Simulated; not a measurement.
# Work function of Li(110) slab by several functionals

All runs by the program (plane waves, PAW, no spin-orbit coupling): 7 layers on the in-plane lattice of PBE, ions relaxed at each level.

| level | work function (eV) | rough cost against PBE (one kind of shared host) |
|---|---|---|
| LDA | … | within a factor of 2 |
| PBE | 3.20 | 1 |
| PBEsol | 3.23 | within a factor of 2 |
| r2SCAN | … | about 2 times |

Fill in the missing entries.


- LDA, work function (eV): 3.29
- r2SCAN, work function (eV): 3.21

On which side of the measured value do the levels lie, and can it rank them?

Measured (a polycrystalline sample, not this face): 2.93 eV (measured; Richard Tran, Xiang-Guo Li, Joseph H. Montoya et al., Surface Science (2019), arXiv:1902.07811). Misses: LDA +0.36, PBE +0.27, PBEsol +0.30, r2SCAN +0.28 eV. All four lie above it. It can't rank them: they differ by less than 0.1 eV, while measured values of one face scatter by 0.1 eV or more, and the sample is polycrystalline.

The program is a code for electronic structure.
